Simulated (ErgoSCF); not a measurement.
# One shape, several levels: singlet OH−

Wanted: a comparison of 4 runs (HF/STO-3G, HF/aug-cc-pVTZ, B3LYP/6-31G*, SVWN5/aug-cc-pVTZ) of singlet OH−. 

The results are computed with ErgoSCF 3.8.

**Experimental background.**

The best established values for the free radical concern the A ²Σ⁺–X ²Π transition. Comb-referenced laser-induced fluorescence on a cold molecular beam puts the v = 0 origin of A at 971954529.2 MHz for ¹⁶OH and at 973940524.8 MHz for ¹⁶OD, the latter with errors of 0.021 and 0.062 MHz [1]. These are origins of an effective Hamiltonian written in N². The stretch is softer in A than in X, so zero-point energy lowers the origin by roughly 280 cm⁻¹ in OH and 200 cm⁻¹ in OD relative to the difference between the potential minima.

For OD, a fit to earlier term values gives 32528.873 cm⁻¹, counted from the lowest X level [2]. This is about 42 cm⁻¹ above the beam value because the zero of energy differs.

The rotational constants of A (v = 0) are 508601.5809 ± 0.0053 MHz for OH and 271124.841 ± 0.013 MHz for OD [1]. For X (v = 0), a global fit from earlier work gives 555661.4693 and 296158.6891 MHz [1], while another set based on earlier data has 18.5504 and 9.8831 cm⁻¹ [2]. The two OH values differ by about 0.016 cm⁻¹, probably through the form of the Hamiltonian. The spin-orbit constant of X in OH, also from earlier data, is −139.0746 cm⁻¹ [2].

Hyperfine constants of A (v = 0) come from fits that join the beam lines to earlier splittings. For the proton, b_F is 772.077 ± 0.026 MHz and c is 161.732 ± 0.068 MHz; for the deuteron they are 118.468 ± 0.020 and 24.863 ± 0.056 MHz, with eQq₀ = 0.277 ± 0.026 MHz [1]. The ratios of H to D, near 6.5, are those expected from the nuclear moments.

The D ²Σ⁻ state was measured by vacuum-ultraviolet Fourier-transform absorption in discharges through water vapour and helium. Counted from the lowest X level, its v = 0 and v = 1 origins are 81798.3457 ± 0.0084 and 84361.745 ± 0.033 cm⁻¹ in OH, and 81904.8700 ± 0.0092 and 83813.5024 ± 0.0059 cm⁻¹ in OD [2]. The vibrational intervals are thus 2563.40 and 1908.63 cm⁻¹. In OD, B is 8.22893 ± 0.00045 cm⁻¹ for v = 0 and 8.0568 ± 0.0059 cm⁻¹ for v = 1 [2].

Matrix values are less direct. The OH stretch lies at 3548.5 cm⁻¹ in irradiated, carbon-doped solid argon at 10 K [4]. A harmonic frequency for the free radical should be roughly 190 cm⁻¹ higher, mostly through anharmonicity, with some 20 cm⁻¹ due to the matrix. In solid neon at 7 K, OH from photolysed trace water shows sharp lines at 308 and 283 nm [3], which match the 0–0 and 1–0 bands of A–X.

The most doubtful value for structural comparison is B = 15.201 ± 0.014 cm⁻¹ for D (v = 0) in OH, a locally perturbed level fitted with higher-order terms [2]. It is about two per cent below what mass scaling from OD gives.

Sources

[1] "Precision spectra of $A\, ^2\Sigma^+,v'=0 \leftarrow X\, ^2\Pi_{3/2},v''=0,J''=3/2$ transitions in $^{16}$OH and $^{16}$OD" (2018, arXiv:1805.10194)
[2] "High-resolution one-photon absorption spectroscopy of the $D\,{}^2\Sigma^- \leftarrow X\,{}^2\Pi$ system of radical OH and OD" (2017, arXiv:1709.02509)
[3] "Can neutral and ionized PAHs be carriers of the UV extinction bump and the diffuse interstellar bands?" (2011, arXiv:1108.2972)
[4] "Laboratory experiments on the low temperature formation of carbonaceous grains in the ISM" (2017, arXiv:1710.08445)

The runs below aren't set against these values.

**1. Starting point**

The species is OH− (2 atoms), meant as a singlet with charge -1. SMILES of the parent species: `[OH]`. Geometry: relaxed at PBE0-D4/def2-TZVP. That shape belongs to the parent species and isn't relaxed for this state.

Bond lengths: O1–H2 0.973 Å.

**2. A single-point energy at HF/STO-3G (run 1)**

The input, job.ego:

```
set_nthreads(1)
molecule_inline
O    0.78589930  -0.25161703   0.40544074
H   -0.78589930   0.25161703  -0.40544074
EOF
charge = -1
basis = "STO-3G"
tmpdir = "."
scf.output_mulliken_pop = 1
scf.use_diagonalization = 1
scf.max_number_of_iterations = 120
run "HF"
```

The basis set STO-3G is read from a file made from the Basis Set Exchange's data (not shown).

The run is started by

```console
$ ergo job.ego
```

The program printed:

```text
[...]
INSC SCF_general constructor, number of basis functions: 6
[...]
INSC Energy   1 =        -69.33841973743
[...]
INDE E_LUMO =          1.24047120360
[...]
INSC Energy   7 =        -74.05791542556  ( diff     -0.000000000000540 )
[...]
RESC CONVERGED after   7 iterations.
RESC FINAL ENERGY:        -74.05791542556
[...]
INSC SCF: dipole_moment_x [atomic units] =      -0.69966343
INSC SCF: dipole_moment_y [atomic units] =       0.22400737
INSC SCF: dipole_moment_z [atomic units] =      -0.36095217
[...]
```

It took 0.63 s on 1 thread of Arm Neoverse N1, shared host; peak memory 0.26 GiB.

**3. The energy at HF/aug-cc-pVTZ (run 2)**

The input, job.ego:

```
# HO, HF
set_nthreads(1)
molecule_inline Angstrom
O  0.415880 -0.133150 0.214550
H  -0.415880 0.133150 -0.214550
EOF
scf.output_mulliken_pop = 1
scf.use_diagonalization = 1
charge = -1
basis = "aug-cc-pVTZ"
tmpdir = "."
scf.max_number_of_iterations = 120
run "HF"
```

The basis set aug-cc-pVTZ is read from a file made from the Basis Set Exchange's data (not shown).

The run is started by

```console
$ ergo job.ego
```

The program printed:

```text
[...]
INSC SCF_general constructor, number of basis functions: 69
[...]
INSC Energy   1 =        -10.59856438211
[...]
INDE E_LUMO =          0.17869694532
[...]
INSC Energy  13 =        -75.41174130934  ( diff     -0.000000000000114 )
[...]
RESC CONVERGED after  13 iterations.
RESC FINAL ENERGY:        -75.41174130934
[...]
INSC SCF: dipole_moment_x [atomic units] =      -1.11216167
INSC SCF: dipole_moment_y [atomic units] =       0.35607465
INSC SCF: dipole_moment_z [atomic units] =      -0.57375754
[...]
```

Run time: 25 s. Hardware: 1 thread of Arm Neoverse N1, shared host; peak memory 0.26 GiB.

Run 3 isn't shown in full; the table further down has it.

**4. A single-point energy at SVWN5/aug-cc-pVTZ (run 4)**

The input, run.inp:

```
# SVWN5 on HO
set_nthreads(1)
XC.radint = 1e-11
tmpdir = "."
scf.use_diagonalization = 1
charge = -1
XC.sparse_mode = 0
scf.output_mulliken_pop = 1
basis = "aug-cc-pVTZ"
XC.angint = 41
scf.convergence_threshold = 1e-06
scf.max_number_of_iterations = 120
molecule_inline
O      0.78589930    -0.25161703     0.40544074
H     -0.78589930     0.25161703    -0.40544074
EOF
run "SVWN5"
```

The basis set aug-cc-pVTZ is read from a file made from the Basis Set Exchange's data (not shown).

The run is started by

```console
$ ergo run.inp
```

The program printed:

```text
[...]
INSC SCF_general constructor, number of basis functions: 69
[...]
INSC Energy   1 =        -13.45486865727
[...]
INDE E_LUMO =          0.13611555023
[...]
INSC Energy  27 =        -75.28725608825  ( diff     -0.000000000006182 )
[...]
RESC CONVERGED after  27 iterations.
RESC FINAL ENERGY:        -75.28725608825
[...]
INSC SCF: dipole_moment_x [atomic units] =      -1.07533427
INSC SCF: dipole_moment_y [atomic units] =       0.34428384
INSC SCF: dipole_moment_z [atomic units] =      -0.55475849
[...]
```

Run time: 25 s. Hardware: 1 thread of Arm Neoverse N1, shared host; peak memory 0.26 GiB.

**5. All runs side by side**

```tsv
run	level	integration grid	radint	angular grid order	energy (Eh)	wall time
1	HF/STO-3G	–	–	–	-74.057915	0.63 s
2	HF/aug-cc-pVTZ	–	–	–	-75.411741	25 s
3	B3LYP/6-31G* (spherical functions)	Turbo	1e-11	41	-75.716622	1.4 s
4	SVWN5/aug-cc-pVTZ	Turbo	1e-11	41	-75.287256	25 s
```

**6. What came out**

| quantity | value |
| --- | --- |
| run 4: total energy | -75.28726 Eh |

In words: Totals of different functionals can't be ranked against each other. In run 1 the basis is minimal, so dipoles, gaps and forces are rough. All runs together took 52 s, the longest 25 s.
